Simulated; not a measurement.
# P2H4 (triplet): correlated methods under varied settings at a displaced geometry (v1)

What do other methods and options give for P2H4 (triplet) at this geometry, and how long do they take?

Program: an electronic-structure code, Gaussian basis. Level of theory: the settings change from run to run. These are calculated values, not measurements.

27 further runs of the same task are left out: 4 for a known fault of the program, 6 that didn't finish, 17 set aside as unsound or not needed.

**1. What is computed**

The geometry is a PBE0/def2-TZVP stationary point (not a proven minimum) with its atoms shifted at random (size 0.040 Å).

6 atoms, charge 0, spin multiplicity 3.

Atoms are counted from 1 here; the program's logs count them from 0.

Bond lengths: P1–H3 1.389 Å, P1–H4 1.437 Å, P2–H5 1.364 Å, P2–H6 1.447 Å. Angles: H3–P1–H4 96.0°, H5–P2–H6 89.5°.

**2. HF/cc-pVDZ**

Input file in.yaml:

```yaml
crystal:
  periodic: [false, false, false]
  atoms:
    - {symbol: P, position_ang: [0.002953, 0.083015, 1.490418]}
    - {symbol: P, position_ang: [0.000613, -0.109565, -1.533744]}
    - {symbol: H, position_ang: [0.051087, 0.386911, 2.845151]}
    - {symbol: H, position_ang: [-0.055805, -1.342990, 1.658129]}
    - {symbol: H, position_ang: [0.937658, 0.879768, -1.604122]}
    - {symbol: H, position_ang: [-1.042500, 0.892183, -1.567767]}
basis:
  gaussian: {orbitals: cc-pVDZ}
magnetization: {spin_polarized: false, initial_magnetization: 2}
hamiltonian: {xc: hf}
output: {forces: true, orbitals: {seedname: orbitals}}
```

On the command line:

```sh
$ dft run in.yaml --threads 1 --pin off --events-out ev --progress --plain --max-ram 2393MiB
```

Log:

```text
Functional definition: HF
  name "HF"
  cite "Fock, Z. Phys. 61, 126 (1930) doi:10.1007/BF01340294"
  parent pbe
  exchange = exact_x
  correlation = 0
563 factors; integrals over basis functions are off by at most 1.4e-3 eV
mean field evaluation 1: about -18603.9446 eV, gradient 1.1e1 eV
mean field evaluation 2: about -18603.9808 eV, gradient 1.1e1 eV
mean field evaluation 4: about -18605.0465 eV, gradient 1.3e0 eV
mean field evaluation 8: about -18605.0634 eV, gradient 3.1e-3 eV
mean field -18605.06341184 eV, -683.7234694204 hartree, gradient 3.4e-5 eV, S^2 2.000000; 0 other end points of the search recorded, 0 dependent functions left out
the calculation of the forces begins
reference -18605.06341184 eV, -683.7234694204 hartree; 18, 16 occupied and 38, 40 virtual orbitals, 563 factors
Total energy: -18605.06341184 eV, -683.7234694204 hartree
Atom 0 at     0.002953     0.083015     1.490418 Å, force    -0.000255    -0.431369    -0.303415 eV/Å
Atom 1 at     0.000613    -0.109565    -1.533744 Å, force    -1.437013    -0.354594    -0.654011 eV/Å
Atom 2 at     0.051087     0.386911     2.845151 Å, force     0.003752     0.061774     0.914002 eV/Å
Atom 3 at    -0.055805    -1.342990     1.658129 Å, force     0.017512     0.435476     0.055716 eV/Å
Atom 4 at     0.937658     0.879768    -1.604122 Å, force     1.241541     0.862004    -0.038817 eV/Å
Atom 5 at    -1.042500     0.892183    -1.567767 Å, force     0.174463    -0.573291     0.026525 eV/Å
Dipole moment:     0.015467     0.066719     0.205282 e Å
```

Run time: 1.9 s. Hardware: 1 thread of Intel Xeon at 2.50GHz, shared host.

**3. CCSD/STO-3G**

Changes to in.yaml since step 2:

```diff
@@ -10,5 +10,5 @@
 basis:
-  gaussian: {orbitals: cc-pVDZ}
+  gaussian: {orbitals: STO-3G}
 magnetization: {spin_polarized: false, initial_magnetization: 2}
-hamiltonian: {xc: hf}
-output: {forces: true, orbitals: {seedname: orbitals}}
+hamiltonian: {xc: {name: PBE0}}
+correlation: {method: ccsd, electrons: outside_noble_gas}
```

The command is unchanged.

Log (excerpt; [...] marks lines left out):

```text
Functional definition: PBE0
  name "PBE0"
  cite "Adamo & Barone, J. Chem. Phys. 110, 6158 (1999) doi:10.1063/1.478522"
  cite "Perdew, Burke & Ernzerhof, Phys. Rev. Lett. 77, 3865 (1996) doi:10.1103/PhysRevLett.77.3865"
  parent pbe
[...]
239 factors; integrals over basis functions are off by at most 1.7e-5 eV
[...]
mean field -18421.56253846 eV, -676.9799367050 hartree, gradient 1.1e-6 eV, S^2 2.000000; 0 other end points of the search recorded, 0 dependent functions left out
[...]
10 core orbitals not correlated: weight in the atoms' cores, before any rotation towards them, 1.000 or more for the frozen orbitals, at most 0.000 for the correlated occupied ones
reference -18395.96241686 eV, -676.0391495883 hartree; 8, 6 occupied and 4, 6 virtual orbitals, 239 factors
second order -1.60870719 eV of doubles, -0.15292316 eV of singles
cycle   1  -2.28837103 eV  change   -5.3e-1 eV  update   6.2e-2
[...]
cycle   9  -2.58911370 eV  change    8.3e-6 eV  update   1.2e-5
Total energy: -18398.55153056 eV, -676.1342977618 hartree
```

It took 2 s on 1 thread of Intel Xeon at 2.50GHz, shared host.

From the report: correlation -2.5891 eV; T1 0.019; largest double amplitude 0.07. The orbitals are Kohn-Sham ones, so correlation energy and T1 don't compare with those on Hartree-Fock orbitals.

**4. CCSD on UHF/6-31G***

Changes to in.yaml since step 3:

```diff
@@ -10,5 +10,5 @@
 basis:
-  gaussian: {orbitals: STO-3G}
-magnetization: {spin_polarized: false, initial_magnetization: 2}
-hamiltonian: {xc: {name: PBE0}}
+  gaussian: {orbitals: "6-31G*"}
+magnetization: {spin_polarized: true, initial_magnetization: 2}
+hamiltonian: {pseudopotentials: {relativity: scalar}}
 correlation: {method: ccsd, electrons: outside_noble_gas}
```

Same command.

Log (excerpt; [...] marks lines left out):

```text
Functional definition: HF
  name "HF"
  cite "Fock, Z. Phys. 61, 126 (1930) doi:10.1007/BF01340294"
  parent pbe
[...]
458 factors; integrals over basis functions are off by at most 9.9e-4 eV
[...]
mean field -18643.92031035 eV, -685.1514341022 hartree, gradient 6.7e-6 eV, S^2 2.029422; 1 other end points of the search recorded, 0 dependent functions left out
determinant -18643.92031035 eV, -685.1514341022 hartree, with singles and doubles -18649.99315307 eV, -685.3746069560 hartree
determinant -18640.85223440 eV, -685.0386843908 hartree, with singles and doubles -18647.00357714 eV, -685.2647420668 hartree
10 core orbitals not correlated: weight in the atoms' cores, before any rotation towards them, 1.000 or more for the frozen orbitals, at most 0.000 for the correlated occupied ones
reference -18643.92031035 eV, -685.1514341022 hartree; 8, 6 occupied and 28, 30 virtual orbitals, 458 factors
second order -4.80105959 eV of doubles, -0.00000000 eV of singles
cycle   1  -6.07284108 eV  change    1.6e-6 eV  update   4.2e-4
[...]
cycle   6  -6.07292367 eV  change   -1.1e-5 eV  update   6.4e-6
Total energy: -18649.99323402 eV, -685.3746099308 hartree
Relativity: scalar
```

Wall time 4.1 s (1 thread of Intel Xeon at 2.50GHz, shared host).

From the report: ⟨S²⟩ of the determinant 2.029 (pure triplet: 2.00); correlation -6.0729 eV; T1 0.013; largest double amplitude 0.05.

**5. BCCD(T) on UHF/6-31G***

Changes to in.yaml since step 4:

```diff
@@ -12,3 +12,3 @@
 magnetization: {spin_polarized: true, initial_magnetization: 2}
-hamiltonian: {pseudopotentials: {relativity: scalar}}
-correlation: {method: ccsd, electrons: outside_noble_gas}
+correlation: {method: bccd_t, electrons: outside_noble_gas}
+scf: {lower_state_search: full}
```

Launched as before.

Log (excerpt; [...] marks lines left out):

```text
Functional definition: HF
  name "HF"
  cite "Fock, Z. Phys. 61, 126 (1930) doi:10.1007/BF01340294"
  parent pbe
[...]
458 factors; integrals over basis functions are off by at most 9.9e-4 eV
[...]
mean field -18604.10069741 eV, -683.6880903175 hartree, gradient 7.6e-6 eV, S^2 2.029676; 7 other end points of the search recorded, 0 dependent functions left out
determinant -18604.10069741 eV, -683.6880903175 hartree, with singles and doubles -18610.16601164 eV, -683.9109865041 hartree
determinant -18601.04440187 eV, -683.5757735280 hartree, with singles and doubles -18607.18864301 eV, -683.8015702253 hartree
10 core orbitals not correlated: weight in the atoms' cores, before any rotation towards them, 1.000 or more for the frozen orbitals, at most 0.000 for the correlated occupied ones
reference -18604.10069741 eV, -683.6880903175 hartree; 8, 6 occupied and 28, 30 virtual orbitals, 458 factors
second order -4.79427311 eV of doubles, -0.00000000 eV of singles
cycle   1  -6.06066889 eV  change    4.6e-3 eV  update   4.8e-3
[...]
cycle   7  -6.05864956 eV  change   -3.8e-7 eV  update   1.3e-5
perturbative correction -0.14382637 eV, -0.0052855214 hartree
Total energy: -18610.30317333 eV, -683.9160271034 hartree
```

Run time: 8 s. Hardware: 1 thread of Intel Xeon at 2.50GHz, shared host.

From the report: ⟨S²⟩ of the determinant 2.030 (pure triplet: 2.00); correlation -6.2025 eV; largest double amplitude 0.05.

**6. NEVPT2(4,4)/STO-3G**

Changes to in.yaml since step 5:

```diff
@@ -10,5 +10,6 @@
 basis:
-  gaussian: {orbitals: "6-31G*"}
-magnetization: {spin_polarized: true, initial_magnetization: 2}
-correlation: {method: bccd_t, electrons: outside_noble_gas}
-scf: {lower_state_search: full}
+  gaussian: {orbitals: STO-3G}
+magnetization: {spin_polarized: false, initial_magnetization: 2}
+correlation: {method: sc_nevpt2, electrons: outside_noble_gas, active_space: {window: {electrons: 4, orbitals: 4}}}
+scf: {lower_state_search: off}
+output: {forces: true}
```

The command is unchanged.

Log (excerpt; [...] marks lines left out):

```text
Functional definition: HF
  name "HF"
  cite "Fock, Z. Phys. 61, 126 (1930) doi:10.1007/BF01340294"
  parent pbe
[...]
239 factors; integrals over basis functions are off by at most 1.7e-5 eV
[...]
mean field -18396.17895283 eV, -676.0471071385 hartree, gradient 4.7e-6 eV, S^2 2.000000; 0 other end points of the search recorded, 0 dependent functions left out
reference -18396.17895283 eV, -676.0471071385 hartree; 18, 16 occupied and 4, 6 virtual orbitals, 239 factors
state -18396.73537697 eV, -676.0675553486 hartree
state -18396.73537697 eV, -676.0675553486 hartree; corrected -18397.97947716 eV, -676.1132751871 hartree
[...]
Total energy: -18397.97947716 eV, -676.1132751871 hartree
Atom 0 at     0.002953     0.083015     1.490418 Å, force    -0.025389    -0.675994    -0.470453 eV/Å
Atom 1 at     0.000613    -0.109565    -1.533744 Å, force    -1.387299    -0.272067    -0.410224 eV/Å
Atom 2 at     0.051087     0.386911     2.845151 Å, force    -0.011658    -0.307895     0.598817 eV/Å
Atom 3 at    -0.055805    -1.342990     1.658129 Å, force     0.049157     1.017690     0.300469 eV/Å
Atom 4 at     0.937658     0.879768    -1.604122 Å, force     0.997985     0.816586    -0.043218 eV/Å
Atom 5 at    -1.042500     0.892183    -1.567767 Å, force     0.377204    -0.578320     0.024609 eV/Å
Dipole moment:     0.009637     0.027352     0.146579 e Å
Checks for a lower state left out: stability, starts, cluster_reference, orbital_swaps, neighbouring_geometries, increment
```

It took 0.95 s on 1 thread of Intel Xeon at 2.50GHz, shared host.

From the report: 36 determinants; active occupations 1.96, 1.00, 1.00, 0.04.

**7. HF/STO-3G**

Changes to in.yaml since step 6:

```diff
@@ -12,4 +12,3 @@
 magnetization: {spin_polarized: false, initial_magnetization: 2}
-correlation: {method: sc_nevpt2, electrons: outside_noble_gas, active_space: {window: {electrons: 4, orbitals: 4}}}
-scf: {lower_state_search: off}
-output: {forces: true}
+hamiltonian: {xc: hf}
+output: {orbitals: {seedname: orbitals}}
```

Same command.

Log:

```text
Functional definition: HF
  name "HF"
  cite "Fock, Z. Phys. 61, 126 (1930) doi:10.1007/BF01340294"
  parent pbe
  exchange = exact_x
  correlation = 0
239 factors; integrals over basis functions are off by at most 1.7e-5 eV
mean field evaluation 1: about -18395.8197 eV, gradient 5.4e0 eV
mean field evaluation 2: about -18395.8522 eV, gradient 5.4e0 eV
mean field evaluation 4: about -18396.1786 eV, gradient 2.6e-1 eV
mean field evaluation 8: about -18396.1790 eV, gradient 8.7e-6 eV
mean field -18396.17895283 eV, -676.0471071385 hartree, gradient 9.7e-6 eV, S^2 2.000000; 0 other end points of the search recorded, 0 dependent functions left out
reference -18396.17895283 eV, -676.0471071385 hartree; 18, 16 occupied and 4, 6 virtual orbitals, 239 factors
Total energy: -18396.17895283 eV, -676.0471071385 hartree
```

It took 0.3 s on 1 thread of Intel Xeon at 2.50GHz, shared host.

**8. BCCD on UHF/def2-SVP**

Changes to in.yaml since step 7:

```diff
@@ -10,5 +10,5 @@
 basis:
-  gaussian: {orbitals: STO-3G}
-magnetization: {spin_polarized: false, initial_magnetization: 2}
-hamiltonian: {xc: hf}
-output: {orbitals: {seedname: orbitals}}
+  gaussian: {orbitals: def2-SVP}
+magnetization: {spin_polarized: true, initial_magnetization: 2}
+correlation: {method: bccd, electrons: outside_noble_gas}
+output: {forces: true}
```

Same command.

Log (excerpt; [...] marks lines left out):

```text
Functional definition: HF
  name "HF"
  cite "Fock, Z. Phys. 61, 126 (1930) doi:10.1007/BF01340294"
  parent pbe
[...]
531 factors; integrals over basis functions are off by at most 1.4e-3 eV
[...]
mean field -18599.45207310 eV, -683.5172565252 hartree, gradient 7.7e-6 eV, S^2 2.031398; 1 other end points of the search recorded, 0 dependent functions left out
determinant -18599.45207310 eV, -683.5172565252 hartree, with singles and doubles -18606.69674775 eV, -683.7834934077 hartree
determinant -18596.37117337 eV, -683.4040355482 hartree, with singles and doubles -18603.67368157 eV, -683.6723977749 hartree
10 core orbitals not correlated: weight in the atoms' cores, before any rotation towards them, 1.000 or more for the frozen orbitals, at most 0.000 for the correlated occupied ones
reference -18599.45207310 eV, -683.5172565252 hartree; 8, 6 occupied and 38, 40 virtual orbitals, 531 factors
second order -5.88744378 eV of doubles, -0.00000000 eV of singles
cycle   1  -7.23913989 eV  change    5.5e-3 eV  update   3.4e-3
[...]
cycle  10  -7.23785009 eV  change    5.4e-8 eV  update   1.6e-6
[...]
Total energy: -18606.68992319 eV, -683.7832426099 hartree
Atom 0 at     0.002953     0.083015     1.490418 Å, force     0.000593    -0.302728    -0.650280 eV/Å
Atom 1 at     0.000613    -0.109565    -1.533744 Å, force    -1.372871    -0.599996    -0.426831 eV/Å
Atom 2 at     0.051087     0.386911     2.845151 Å, force     0.003235     0.008571     0.954870 eV/Å
Atom 3 at    -0.055805    -1.342990     1.658129 Å, force     0.015289     0.350759     0.126921 eV/Å
Atom 4 at     0.937658     0.879768    -1.604122 Å, force     1.163834     0.965286    -0.034343 eV/Å
Atom 5 at    -1.042500     0.892183    -1.567767 Å, force     0.189919    -0.421892     0.029663 eV/Å
Dipole moment:     0.014488     0.060097     0.208781 e Å
```

Run time: 19 s. Hardware: 1 thread of Intel Xeon at 2.50GHz, shared host.

From the report: ⟨S²⟩ of the determinant 2.031 (pure triplet: 2.00); correlation -7.2379 eV; largest double amplitude 0.04.

**9. CCSD on ROHF/cc-pVDZ**

Changes to in.yaml since step 8:

```diff
@@ -10,5 +10,6 @@
 basis:
-  gaussian: {orbitals: def2-SVP}
-magnetization: {spin_polarized: true, initial_magnetization: 2}
-correlation: {method: bccd, electrons: outside_noble_gas}
-output: {forces: true}
+  gaussian: {orbitals: cc-pVDZ}
+magnetization: {spin_polarized: false, initial_magnetization: 2}
+hamiltonian: {pseudopotentials: {relativity: scalar}}
+correlation: {method: ccsd, electrons: outside_noble_gas}
+scf: {lower_state_search: light}
```

Same command.

Log (excerpt; [...] marks lines left out):

```text
Functional definition: HF
  name "HF"
  cite "Fock, Z. Phys. 61, 126 (1930) doi:10.1007/BF01340294"
  parent pbe
[...]
563 factors; integrals over basis functions are off by at most 1.4e-3 eV
[...]
mean field -18644.74118206 eV, -685.1816005812 hartree, gradient 2.5e-6 eV, S^2 2.000000; 1 other end points of the search recorded, 0 dependent functions left out
[...]
determinant -18644.74118206 eV, -685.1816005812 hartree, with singles and doubles -18652.37106428 eV, -685.4619935810 hartree
determinant -18641.70234441 eV, -685.0699253574 hartree, with singles and doubles -18649.40011974 eV, -685.3528133831 hartree
10 core orbitals not correlated: weight in the atoms' cores, before any rotation towards them, 1.000 or more for the frozen orbitals, at most 0.000 for the correlated occupied ones
reference -18644.74118206 eV, -685.1816005812 hartree; 8, 6 occupied and 38, 40 virtual orbitals, 563 factors
second order -6.14061749 eV of doubles, -0.14763698 eV of singles
cycle   1  -7.62984369 eV  change    3.9e-5 eV  update   5.5e-4
[...]
cycle   8  -7.62992561 eV  change    4.9e-6 eV  update   1.7e-6
Total energy: -18652.37110767 eV, -685.4619951755 hartree
Relativity: scalar
```

It took 8.5 s on 1 thread of Intel Xeon at 2.50GHz, shared host.

From the report: correlation -7.6299 eV; T1 0.019; largest double amplitude 0.04.

**10. BCCD(T) on UHF/STO-3G**

Changes to in.yaml since step 9:

```diff
@@ -10,6 +10,6 @@
 basis:
-  gaussian: {orbitals: cc-pVDZ}
-magnetization: {spin_polarized: false, initial_magnetization: 2}
+  gaussian: {orbitals: STO-3G}
+magnetization: {spin_polarized: true, initial_magnetization: 2}
 hamiltonian: {pseudopotentials: {relativity: scalar}}
-correlation: {method: ccsd, electrons: outside_noble_gas}
-scf: {lower_state_search: light}
+correlation: {method: bccd_t, electrons: valence, diis_vectors: 1}
+output: {forces: true}
```

The command is unchanged.

Log (excerpt; [...] marks lines left out):

```text
Functional definition: HF
  name "HF"
  cite "Fock, Z. Phys. 61, 126 (1930) doi:10.1007/BF01340294"
  parent pbe
[...]
239 factors; integrals over basis functions are off by at most 1.7e-5 eV
[...]
mean field -18430.49519709 eV, -677.3082058548 hartree, gradient 9.2e-6 eV, S^2 2.013933; 0 other end points of the search recorded, 0 dependent functions left out
10 core orbitals not correlated: weight in the atoms' cores, before any rotation towards them, 1.000 or more for the frozen orbitals, at most 0.000 for the correlated occupied ones
reference -18430.49519709 eV, -677.3082058548 hartree; 8, 6 occupied and 4, 6 virtual orbitals, 239 factors
second order -1.53189424 eV of doubles, -0.00000000 eV of singles
cycle   1  -2.04335273 eV  change   -5.1e-1 eV  update   6.1e-2
[...]
cycle  13  -2.35263343 eV  change   -8.1e-7 eV  update   3.2e-6
perturbative correction -0.00398432 eV, -0.0001464211 hartree
[...]
Total energy: -18432.85181485 eV, -677.3948099599 hartree
Relativity: scalar
Atom 0 at     0.002953     0.083015     1.490418 Å, force    -0.020372    -0.277891    -0.968808 eV/Å
Atom 1 at     0.000613    -0.109565    -1.533744 Å, force    -1.670498    -0.616321    -0.367206 eV/Å
Atom 2 at     0.051087     0.386911     2.845151 Å, force     0.002852    -0.222259     1.013393 eV/Å
Atom 3 at    -0.055805    -1.342990     1.658129 Å, force     0.029456     0.533346     0.363770 eV/Å
Atom 4 at     0.937658     0.879768    -1.604122 Å, force     1.251809     1.139961    -0.064803 eV/Å
Atom 5 at    -1.042500     0.892183    -1.567767 Å, force     0.406753    -0.556835     0.023654 eV/Å
Dipole moment:     0.012277     0.025103     0.151416 e Å
```

Run time: 1.4 s. Hardware: 1 thread of Intel Xeon at 2.50GHz, shared host.

From the report: ⟨S²⟩ of the determinant 2.014 (pure triplet: 2.00); correlation -2.3566 eV; largest double amplitude 0.08.

**11. All runs side by side**

Where basis and cores are those of an earlier UCCSDT(Q)/cc-pVDZ run (-18612.9074 eV), and the state is the same kind, the miss against it is given.

| level | correlated | functions | energy (eV) | from UCCSDT(Q) (meV) | time |
| --- | --- | --- | --- | --- | --- |
| HF/cc-pVDZ |  | 56 | -18605.0634 | 7844.0 | 1.9 s |
| CCSD/STO-3G (on PBE0 orbitals) | outside noble gas | 22 | -18398.5515 |  | 2 s |
| CCSD on UHF/6-31G* (relativity set) | outside noble gas | 46 | -18649.9932 |  | 4.1 s |
| BCCD(T) on UHF/6-31G* | outside noble gas | 46 | -18610.3032 |  | 8 s |
| NEVPT2(4,4)/STO-3G | outside noble gas | 22 | -18397.9795 |  | 0.95 s |
| HF/STO-3G |  | 22 | -18396.1790 |  | 0.3 s |
| BCCD on UHF/def2-SVP | outside noble gas | 56 | -18606.6899 |  | 19 s |
| CCSD on ROHF/cc-pVDZ (relativity set) | outside noble gas | 56 | -18652.3711 |  | 8.5 s |
| BCCD(T) on UHF/STO-3G (relativity set) | valence | 22 | -18432.8518 |  | 1.4 s |

**12. What came out**

| quantity | value |
| --- | --- |
| runs | 9 |
| quickest | HF/STO-3G, 0.3 s |
| slowest | BCCD on UHF/def2-SVP, 19 s |

Total energies in different bases, with other cores or another treatment of relativity can't be set against each other. BCCD on UHF/def2-SVP took 62 times as long as HF/STO-3G; the jobs differ in more than the method. Hartree-Fock, CASSCF and CASCI lack dynamic correlation by design.
